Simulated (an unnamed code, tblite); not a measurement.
# The cluster WS₂: spin states and exact exchange, part 3 of 4

Aim: set other spin states of the cluster WS₂ against its singlet, on many levels of theory.

unnamed code, Gaussian basis; as each input shows. Earlier steps stand in the parts before.

### Step 28. Quintet, PBE0-D4/def2-TZVP

in.yaml

```yaml
crystal:
  periodic: [false, false, false]
  atoms:
    - {symbol: W, position_ang: [0.576676, 0.070296, 0.009149]}
    - {symbol: S, position_ang: [-0.056754, -1.989294, 0.412463]}
    - {symbol: S, position_ang: [-0.519933, 1.918999, -0.421612]}
basis:
  gaussian: {orbitals: def2-TZVP, initial_orbitals: start.molden}
magnetization: {spin_polarized: true, initial_magnetization: 4}
hamiltonian: {xc: pbe0, dispersion: d4}
output: {orbitals: {seedname: orbitals}}
```

Run with:

```console
dft run in.yaml --threads 2 --pin off --events-out ev --progress --plain --max-ram 4352MiB
```

Log (excerpt; [...] marks lines left out):

```text
Functional definition: PBE0
  name "PBE0"
  cite "Adamo & Barone, J. Chem. Phys. 110, 6158 (1999) doi:10.1063/1.478522"
  cite "Perdew, Burke & Ernzerhof, Phys. Rev. Lett. 77, 3865 (1996) doi:10.1103/PhysRevLett.77.3865"
  parent pbe
[...]
942 factors; their error is unknown
[...]
mean field -23488.15864297 eV, -863.1739092833 hartree, gradient 1.5e-5 eV, S^2 6.037164; 5 other end points of the search recorded, 0 dependent functions left out
reference -23488.15866895 eV, -863.1739102383 hartree; 25, 21 occupied and 89, 93 virtual orbitals, 942 factors
Total energy: -23488.24518889 eV, -863.1770897873 hartree
```

Run time: 22 s. Hardware: 2 threads of Arm Neoverse N1, shared host.

Report: HOMO -6.45 eV, LUMO -5.96 eV (over both spins); ⟨S²⟩ 6.037 (pure: 6.00).

### Step 29. Quintet, PBE-D4/def2-TZVP

Edit in.yaml of step 28 so:

```diff
@@ -9,3 +9,4 @@
 magnetization: {spin_polarized: true, initial_magnetization: 4}
-hamiltonian: {xc: pbe0, dispersion: d4}
+hamiltonian: {xc: pbe, dispersion: d4}
+scf: {omitted_lower_state_checks: [starts]}
 output: {orbitals: {seedname: orbitals}}
```

Same command.

Log (excerpt; [...] marks lines left out):

```text
Functional definition: PBE
  name "PBE"
  cite "Perdew, Burke & Ernzerhof, Phys. Rev. Lett. 77, 3865 (1996) doi:10.1103/PhysRevLett.77.3865"
  parent pbe
[...]
846 factors; their error is unknown
[...]
mean field -23488.15893064 eV, -863.1739198551 hartree, gradient 1.0e-5 eV, S^2 6.027526; 0 other end points of the search recorded, 0 dependent functions left out
reference -23488.15896587 eV, -863.1739211497 hartree; 25, 21 occupied and 89, 93 virtual orbitals, 846 factors
Total energy: -23488.25902246 eV, -863.1775981617 hartree
Checks for a lower state left out: starts
```

Run time: 4.5 s. Hardware: 2 threads of Arm Neoverse N1, shared host.

From the report: HOMO -5.11 eV, LUMO -6.63 eV (over both spins; with the spin held, an empty level of the minority spin lies below the top filled one); ⟨S²⟩ 6.028 (pure: 6.00).

### Step 30. Quintet, r2SCAN-D4/def2-TZVP

Edit in.yaml of step 29 so:

```diff
@@ -9,3 +9,3 @@
 magnetization: {spin_polarized: true, initial_magnetization: 4}
-hamiltonian: {xc: pbe, dispersion: d4}
+hamiltonian: {xc: r2scan, dispersion: d4}
 scf: {omitted_lower_state_checks: [starts]}
```

Same command.

Log (excerpt; [...] marks lines left out):

```text
Functional definition: r2SCAN
  name "r2SCAN"
  cite "Furness, Kaplan, Ning, Perdew & Sun, J. Phys. Chem. Lett. 11, 8208 (2020) doi:10.1021/acs.jpclett.0c02405"
  cite "Furness, Kaplan, Ning, Perdew & Sun, J. Phys. Chem. Lett. 11, 9248 (2020) doi:10.1021/acs.jpclett.0c03077"
  parent r2scan
[...]
846 factors; their error is unknown
[...]
mean field -23495.83258036 eV, -863.4559212807 hartree, gradient 5.4e-6 eV, S^2 6.039493; 0 other end points of the search recorded, 0 dependent functions left out
reference -23495.83259317 eV, -863.4559217518 hartree; 25, 21 occupied and 89, 93 virtual orbitals, 846 factors
Total energy: -23495.85262138 eV, -863.4566577747 hartree
Checks for a lower state left out: starts
```

Wall time 15 s (2 threads of Arm Neoverse N1, shared host).

From the report: HOMO -5.55 eV, LUMO -6.60 eV (over both spins; with the spin held, an empty level of the minority spin lies below the top filled one); ⟨S²⟩ 6.039 (pure: 6.00).

### Step 31. Quintet, B97M-V/def2-TZVP

Edit in.yaml of step 30 so:

```diff
@@ -9,3 +9,3 @@
 magnetization: {spin_polarized: true, initial_magnetization: 4}
-hamiltonian: {xc: r2scan, dispersion: d4}
+hamiltonian: {xc: {name: B97M-V}}
 scf: {omitted_lower_state_checks: [starts]}
```

The command is unchanged.

Log (excerpt; [...] marks lines left out):

```text
Functional definition: B97M-V
  name "B97M-V"
  cite "Mardirossian & Head-Gordon, J. Chem. Phys. 142, 074111 (2015) doi:10.1063/1.4907719"
  cite "Becke, J. Chem. Phys. 107, 8554 (1997) doi:10.1063/1.475007"
  cite "Vydrov & Van Voorhis, J. Chem. Phys. 133, 244103 (2010) doi:10.1063/1.3521275"
  # Of w^i u^j: cxij and so on, Table III.
[...]
  gx(w, u) = cx00 + cx01*u + cx02*u^2 + (cx10 + cx11*u)*w
[...]
      + integral(e_c_pw_mod_opposite_spin*gos(b97_w_opposite, b97_u_opposite)) + vv10(b, c)
[...]
846 factors; their error is unknown
[...]
mean field -23490.36528752 eV, -863.2550019748 hartree, gradient 3.5e-6 eV, S^2 6.038247; 0 other end points of the search recorded, 0 dependent functions left out
reference -23490.36533977 eV, -863.2550038952 hartree; 25, 21 occupied and 89, 93 virtual orbitals, 846 factors
Total energy: -23490.36533977 eV, -863.2550038952 hartree
Checks for a lower state left out: starts
```

It took 25 s on 2 threads of Arm Neoverse N1, shared host.

From the report: HOMO -5.40 eV, LUMO -6.57 eV (over both spins; with the spin held, an empty level of the minority spin lies below the top filled one); ⟨S²⟩ 6.038 (pure: 6.00).

### Step 32. Quintet, B3LYP-D4/def2-TZVP

Edit in.yaml of step 31 so:

```diff
@@ -9,3 +9,3 @@
 magnetization: {spin_polarized: true, initial_magnetization: 4}
-hamiltonian: {xc: {name: B97M-V}}
+hamiltonian: {xc: {name: B3LYP}, dispersion: d4}
 scf: {omitted_lower_state_checks: [starts]}
```

The command is unchanged.

Log (excerpt; [...] marks lines left out):

```text
Functional definition: B3LYP
  name "B3LYP"
  cite "Stephens, Devlin, Chabalowski & Frisch, J. Phys. Chem. 98, 11623 (1994) doi:10.1021/j100096a001"
  cite "Becke, Phys. Rev. A 38, 3098 (1988) doi:10.1103/PhysRevA.38.3098"
  cite "Lee, Yang & Parr, Phys. Rev. B 37, 785 (1988) doi:10.1103/PhysRevB.37.785"
  cite "Vosko, Wilk & Nusair, Can. J. Phys. 58, 1200 (1980) doi:10.1139/p80-159"
[...]
935 factors; their error is unknown
[...]
mean field -23497.47599156 eV, -863.5163155284 hartree, gradient 7.8e-6 eV, S^2 6.022477; 0 other end points of the search recorded, 0 dependent functions left out
reference -23497.47619594 eV, -863.5163230395 hartree; 25, 21 occupied and 89, 93 virtual orbitals, 935 factors
Total energy: -23497.64267789 eV, -863.5224411382 hartree
Checks for a lower state left out: starts
```

It took 9.5 s on 2 threads of Arm Neoverse N1, shared host.

HOMO -6.09 eV, LUMO -6.11 eV (over both spins; with the spin held, an empty level of the minority spin lies below the top filled one); ⟨S²⟩ 6.022 (pure: 6.00).

### Step 33. Quintet, r2SCANh-D4/def2-TZVP

Edit in.yaml of step 32 so:

```diff
@@ -9,3 +9,3 @@
 magnetization: {spin_polarized: true, initial_magnetization: 4}
-hamiltonian: {xc: {name: B3LYP}, dispersion: d4}
+hamiltonian: {xc: {name: r2SCANh}, dispersion: d4}
 scf: {omitted_lower_state_checks: [starts]}
```

Launched as before.

Log (excerpt; [...] marks lines left out):

```text
Functional definition: r2SCANh
  name "r2SCANh"
  cite "Bursch, Neugebauer, Ehlert & Grimme, J. Chem. Phys. 156, 134105 (2022) doi:10.1063/5.0086040"
  cite "Furness, Kaplan, Ning, Perdew & Sun, J. Phys. Chem. Lett. 11, 8208 (2020) doi:10.1021/acs.jpclett.0c02405"
  cite "Furness, Kaplan, Ning, Perdew & Sun, J. Phys. Chem. Lett. 11, 9248 (2020) doi:10.1021/acs.jpclett.0c03077"
  parent r2scan
[...]
846 factors; their error is unknown
[...]
mean field -23494.98128999 eV, -863.4246369367 hartree, gradient 6.7e-6 eV, S^2 6.042299; 0 other end points of the search recorded, 0 dependent functions left out
reference -23494.98130168 eV, -863.4246373664 hartree; 25, 21 occupied and 89, 93 virtual orbitals, 846 factors
Total energy: -23495.00444016 eV, -863.4254876898 hartree
Checks for a lower state left out: starts
```

Run time: 30 s. Hardware: 2 threads of Arm Neoverse N1, shared host.

From the report: HOMO -6.04 eV, LUMO -6.33 eV (over both spins; with the spin held, an empty level of the minority spin lies below the top filled one); ⟨S²⟩ 6.042 (pure: 6.00).

### Step 34. Quintet, B2PLYP/def2-TZVP

Edit in.yaml of step 33 so:

```diff
@@ -9,4 +9,3 @@
 magnetization: {spin_polarized: true, initial_magnetization: 4}
-hamiltonian: {xc: {name: r2SCANh}, dispersion: d4}
+hamiltonian: {xc: {name: B2PLYP}}
 scf: {omitted_lower_state_checks: [starts]}
-output: {orbitals: {seedname: orbitals}}
```

Launched as before.

Log (excerpt; [...] marks lines left out):

```text
Functional definition: B2PLYP
  name "B2PLYP"
  cite "Grimme, J. Chem. Phys. 124, 034108 (2006) doi:10.1063/1.2148954"
  cite "Becke, Phys. Rev. A 38, 3098 (1988) doi:10.1103/PhysRevA.38.3098"
  cite "Lee, Yang & Parr, Phys. Rev. B 37, 785 (1988) doi:10.1103/PhysRevB.37.785"
[...]
812 factors; integrals over basis functions are off by at most 8.2e-4 eV
[...]
mean field -23479.10532916 eV, -862.8412061374 hartree, gradient 5.6e-6 eV, S^2 6.065500; 1 other end points of the search recorded, 0 dependent functions left out
10 core orbitals not correlated: weight in the atoms' cores, before any rotation towards them, 1.000 or more for the frozen orbitals, at most 0.000 for the correlated occupied ones
reference -23479.10545775 eV, -862.8412108630 hartree; 15, 11 occupied and 89, 93 virtual orbitals, 812 factors
second order -22.05392305 eV of doubles, -0.00000000 eV of singles
Total energy: -23485.06001697 eV, -863.0600368783 hartree
Checks for a lower state left out: starts
```

Wall time 19 s (2 threads of Arm Neoverse N1, shared host).

⟨S²⟩ 6.065 (pure: 6.00); the next solution that the search met lies 0.036 eV higher.

### Step 35. Quintet, HSE06-D4/def2-TZVP

Edit in.yaml of step 34 so:

```diff
@@ -9,3 +9,4 @@
 magnetization: {spin_polarized: true, initial_magnetization: 4}
-hamiltonian: {xc: {name: B2PLYP}}
+hamiltonian: {xc: hse06, dispersion: d4}
 scf: {omitted_lower_state_checks: [starts]}
+output: {orbitals: {seedname: orbitals}}
```

Launched as before.

Log (excerpt; [...] marks lines left out):

```text
Functional definition: HSE06
  name "HSE06"
  cite "Heyd, Scuseria & Ernzerhof, J. Chem. Phys. 118, 8207 (2003) doi:10.1063/1.1564060"
  cite "Krukau, Vydrov, Izmaylov & Scuseria, J. Chem. Phys. 125, 224106 (2006) doi:10.1063/1.2404663"
  cite "Heyd & Scuseria, J. Chem. Phys. 120, 7274 (2004) doi:10.1063/1.1668634"
  cite "Ernzerhof & Perdew, J. Chem. Phys. 109, 3313 (1998) doi:10.1063/1.476928"
[...]
942 factors; their error is unknown
62 factors; integrals over basis functions are off by at most 5.1e-6 eV
[...]
mean field -23487.78037838 eV, -863.1600083163 hartree, gradient 1.3e-5 eV, S^2 6.037723; 0 other end points of the search recorded, 0 dependent functions left out
reference -23487.78041302 eV, -863.1600095892 hartree; 25, 21 occupied and 89, 93 virtual orbitals, 942 factors
Total energy: -23487.86462255 eV, -863.1631042323 hartree
Checks for a lower state left out: starts
```

Run time: 7.5 s. Hardware: 2 threads of Arm Neoverse N1, shared host.

From the report: HOMO -6.06 eV, LUMO -6.31 eV (over both spins; with the spin held, an empty level of the minority spin lies below the top filled one); ⟨S²⟩ 6.038 (pure: 6.00).

### Step 36. Quintet, LC-ωPBE/def2-TZVP

Edit in.yaml of step 35 so:

```diff
@@ -9,3 +9,3 @@
 magnetization: {spin_polarized: true, initial_magnetization: 4}
-hamiltonian: {xc: hse06, dispersion: d4}
+hamiltonian: {xc: {name: LC-wPBE}}
 scf: {omitted_lower_state_checks: [starts]}
```

The command is unchanged.

Log (excerpt; [...] marks lines left out):

```text
Functional definition: LC-wPBE
  name "LC-wPBE"
  cite "Vydrov & Scuseria, J. Chem. Phys. 125, 234109 (2006) doi:10.1063/1.2409292"
  cite "Heyd & Scuseria, J. Chem. Phys. 120, 7274 (2004) doi:10.1063/1.1668634"
  cite "Ernzerhof & Perdew, J. Chem. Phys. 109, 3313 (1998) doi:10.1063/1.476928"
  cite "Perdew, Burke & Ernzerhof, Phys. Rev. Lett. 77, 3865 (1996) doi:10.1103/PhysRevLett.77.3865"
  parent pbe
[...]
846 factors; their error is unknown
235 factors; integrals over basis functions are off by at most 4.7e-5 eV
[...]
mean field -23489.30386279 eV, -863.2159953356 hartree, gradient 6.0e-6 eV, S^2 6.078061; 1 other end points of the search recorded, 0 dependent functions left out
reference -23489.30386280 eV, -863.2159953358 hartree; 25, 21 occupied and 89, 93 virtual orbitals, 846 factors
Total energy: -23489.30386280 eV, -863.2159953358 hartree
Checks for a lower state left out: starts
```

Wall time 25 s (2 threads of Arm Neoverse N1, shared host).

Report: HOMO -9.03 eV, LUMO -3.65 eV (over both spins); ⟨S²⟩ 6.078 (pure: 6.00); the next solution that the search met lies 0.130 eV higher.

### Step 37. Quintet, r2SCAN0-D4/def2-TZVP

Edit in.yaml of step 36 so:

```diff
@@ -9,3 +9,3 @@
 magnetization: {spin_polarized: true, initial_magnetization: 4}
-hamiltonian: {xc: {name: LC-wPBE}}
+hamiltonian: {xc: {name: r2SCAN0}, dispersion: d4}
 scf: {omitted_lower_state_checks: [starts]}
```

Same command.

Log (excerpt; [...] marks lines left out):

```text
Functional definition: r2SCAN0
  name "r2SCAN0"
  cite "Bursch, Neugebauer, Ehlert & Grimme, J. Chem. Phys. 156, 134105 (2022) doi:10.1063/5.0086040"
  cite "Furness, Kaplan, Ning, Perdew & Sun, J. Phys. Chem. Lett. 11, 8208 (2020) doi:10.1021/acs.jpclett.0c02405"
  cite "Furness, Kaplan, Ning, Perdew & Sun, J. Phys. Chem. Lett. 11, 9248 (2020) doi:10.1021/acs.jpclett.0c03077"
  parent r2scan
[...]
942 factors; their error is unknown
[...]
mean field -23493.74259951 eV, -863.3791159014 hartree, gradient 3.4e-6 eV, S^2 6.047449; 0 other end points of the search recorded, 0 dependent functions left out
reference -23493.74260953 eV, -863.3791162697 hartree; 25, 21 occupied and 89, 93 virtual orbitals, 942 factors
Total energy: -23493.76911690 eV, -863.3800903974 hartree
Checks for a lower state left out: starts
```

Wall time 34 s (2 threads of Arm Neoverse N1, shared host).

Report: HOMO -6.76 eV, LUMO -5.90 eV (over both spins); ⟨S²⟩ 6.047 (pure: 6.00).

### Step 38. Quintet, BLYP-D4/def2-TZVP

Edit in.yaml of step 37 so:

```diff
@@ -9,3 +9,3 @@
 magnetization: {spin_polarized: true, initial_magnetization: 4}
-hamiltonian: {xc: {name: r2SCAN0}, dispersion: d4}
+hamiltonian: {xc: {name: BLYP}, dispersion: d4}
 scf: {omitted_lower_state_checks: [starts]}
```

Same command.

Log (excerpt; [...] marks lines left out):

```text
Functional definition: BLYP
  name "BLYP"
  cite "Becke, Phys. Rev. A 38, 3098 (1988) doi:10.1103/PhysRevA.38.3098"
  cite "Lee, Yang & Parr, Phys. Rev. B 37, 785 (1988) doi:10.1103/PhysRevB.37.785"
[...]
846 factors; their error is unknown
[...]
mean field -23496.00415877 eV, -863.4622266711 hartree, gradient 6.5e-6 eV, S^2 6.016496; 0 other end points of the search recorded, 0 dependent functions left out
reference -23496.00443286 eV, -863.4622367437 hartree; 25, 21 occupied and 89, 93 virtual orbitals, 846 factors
Total energy: -23496.20639725 eV, -863.4696587983 hartree
Checks for a lower state left out: starts
```

Run time: 5.5 s. Hardware: 2 threads of Arm Neoverse N1, shared host.

HOMO -4.83 eV, LUMO -6.46 eV (over both spins; with the spin held, an empty level of the minority spin lies below the top filled one); ⟨S²⟩ 6.016 (pure: 6.00).

### Step 39. Quintet, ωB97M-V/def2-TZVP

Edit in.yaml of step 38 so:

```diff
@@ -9,3 +9,3 @@
 magnetization: {spin_polarized: true, initial_magnetization: 4}
-hamiltonian: {xc: {name: BLYP}, dispersion: d4}
+hamiltonian: {xc: {name: wB97M-V}}
 scf: {omitted_lower_state_checks: [starts]}
```

The command is unchanged.

Log (excerpt; [...] marks lines left out):

```text
Functional definition: wB97M-V
  name "wB97M-V"
  cite "Mardirossian & Head-Gordon, J. Chem. Phys. 144, 214110 (2016) doi:10.1063/1.4952647"
  cite "Becke, J. Chem. Phys. 107, 8554 (1997) doi:10.1063/1.475007"
  cite "Vydrov & Van Voorhis, J. Chem. Phys. 133, 244103 (2010) doi:10.1063/1.3521275"
  # Of w^i u^j: cxij and so on, Table III.
[...]
  gx(w, u) = 1 - cx + cx01*u + cx10*w
[...]
896 factors; their error is unknown
163 factors; integrals over basis functions are off by at most 1.5e-5 eV
[...]
mean field -23491.89653737 eV, -863.3112743688 hartree, gradient 8.0e-6 eV, S^2 6.034616; 1 other end points of the search recorded, 0 dependent functions left out
reference -23491.89657502 eV, -863.3112757524 hartree; 25, 21 occupied and 89, 93 virtual orbitals, 896 factors
Total energy: -23491.89657502 eV, -863.3112757524 hartree
Checks for a lower state left out: starts
```

Run time: 1.9 min. Hardware: 2 threads of Arm Neoverse N1, shared host; peak memory 0.57 GiB.

Report: HOMO -8.56 eV, LUMO -4.24 eV (over both spins); ⟨S²⟩ 6.035 (pure: 6.00); the next solution that the search met lies 0.019 eV higher.

### Step 40. Quintet, LDA/def2-TZVP

Edit in.yaml of step 39 so:

```diff
@@ -9,3 +9,3 @@
 magnetization: {spin_polarized: true, initial_magnetization: 4}
-hamiltonian: {xc: {name: wB97M-V}}
+hamiltonian: {xc: lda}
 scf: {omitted_lower_state_checks: [starts]}
```

Same command.

Log (excerpt; [...] marks lines left out):

```text
Functional definition: SPW92
  name "SPW92"
  cite "Dirac, Proc. Camb. Phil. Soc. 26, 376 (1930) doi:10.1017/S0305004100016108"
  cite "Slater, Phys. Rev. 81, 385 (1951) doi:10.1103/PhysRev.81.385"
  cite "Perdew & Wang, Phys. Rev. B 45, 13244 (1992) doi:10.1103/PhysRevB.45.13244"
[...]
846 factors; their error is unknown
[...]
mean field -23418.52609769 eV, -860.6149604429 hartree, gradient 3.3e-6 eV, S^2 6.020408; 0 other end points of the search recorded, 0 dependent functions left out
reference -23418.52612810 eV, -860.6149615604 hartree; 25, 21 occupied and 89, 93 virtual orbitals, 846 factors
Total energy: -23418.52612810 eV, -860.6149615604 hartree
Checks for a lower state left out: starts
```

Run time: 2.3 s. Hardware: 2 threads of Arm Neoverse N1, shared host.

Report: HOMO -5.13 eV, LUMO -6.96 eV (over both spins; with the spin held, an empty level of the minority spin lies below the top filled one); ⟨S²⟩ 6.020 (pure: 6.00).

[end of part 3 of 4]
